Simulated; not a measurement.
**Data sheet: GaS (DFT)**

GaS:
```yaml
crystal:
  lattice:
    - [3.53652, 0.00000, 0.00000]
    - [-1.76826, 3.06272, 0.00000]
    - [0.00000, 0.00000, 15.23703]
  atoms:
    - { symbol: Ga, position: [0.33333, 0.66667, 0.17094] }
    - { symbol: Ga, position: [0.66667, 0.33333, 0.67094] }
    - { symbol: Ga, position: [0.66667, 0.33333, 0.82906] }
    - { symbol: Ga, position: [0.33333, 0.66667, 0.32906] }
    - { symbol: S, position: [0.33333, 0.66667, 0.60016] }
    - { symbol: S, position: [0.66667, 0.33333, 0.10016] }
    - { symbol: S, position: [0.66667, 0.33333, 0.39984] }
    - { symbol: S, position: [0.33333, 0.66667, 0.89984] }
```

Space group P6_3/mmc (No. 194); conventional cell a = 3.5365 Å, b = 3.5365 Å, c = 15.2370 Å, α = 90.00°, β = 90.00°, γ = 120.00°.

Method: LDA (plane waves, PAW). Structure relaxed to zero pressure with the same functional. Other levels are named where they apply.

**Cell and energy**

```json
{
  "volume_per_atom": "20.63 Å³",
  "density": "4.10 g/cm³",
  "Formation energy from the elements (no fitted shifts)": "-0.67 eV/atom"
}
```

**Electronic structure**

```json
{
 "band_gap": "1.37 eV (indirect)",
 "valence_band_maximum": "at Γ",
 "conduction_band_minimum": "at M (3 equivalent valleys)",
 "smallest_direct_gap_on_the_standard_path": "1.68 eV",
 "electron_effective_mass": "0.24, 1.1, 13 mₑ (principal values)",
 "Electron effective mass with spin–orbit coupling": "0.24, 1.1, 13 mₑ (principal values)",
 "hole_effective_mass": "0.14, 2.6, 2.6 mₑ (principal values)",
 "Hole effective mass with spin–orbit coupling": "0.14, 2.5, 2.5 mₑ (principal values)",
 "HSE06 gap on the LDA cell": "2.21 eV",
 "Gap with spin–orbit coupling": "1.37 eV"
}
```

**Mechanics**

```json
{
 "Elastic constants (relaxed ions, GPa)": "C11 = 123, C12 = 32.5, C13 = 10.6, C33 = 36.7, C44 = 10.1",
 "mechanical_stability": "stable (all eigenvalues of C positive)",
 "hill_bulk_and_shear_moduli": "36.3 and 22.8 GPa",
 "Young's modulus": "56.5 GPa",
 "Poisson's ratio": "0.24",
 "debye_temperature_from_the_elastic_constants": "284 K"
}
```

**Dielectric response**

```json
{
 "Electronic dielectric constant ε∞ (DFPT)": "7.27 (xx = yy), 5.81 (zz)",
 "Born charges (a third of the trace)": "Ga +1.79, S -1.79 e"
}
```

**Charges**

```json
{
 "bader_charges": "Ga +0.77, S -0.77 e"
}
```

Measured values beside these (the calculation is for a static lattice, so differences also hold thermal and zero-point effects unless the basis says static lattice):

| quantity | measured | LDA | basis and source |
|---|---|---|---|
| gap (eV) | 2.50 | 1.37 (1.37 with spin–orbit coupling); HSE06 2.21 | compiled measured gap; kind and temperature not stated; temperature not stated; as given in Manish Kothakonda, Aaron D. Kaplan, Eric B. Isaacs et al., ACS Materials Au (2022), arXiv:2208.02841 |

Symmetry was held in the LDA relaxation. A crystal of weakly bound layers computed without a dispersion correction: the cell and the soft elastic constants depend strongly on that. The references are the lowest solids computed at this level, not always the standard phases. Scalar-relativistic: spin–orbit coupling is off unless named, which matters more the heavier the elements.

Potentials: the later of the program's two PAW sets.
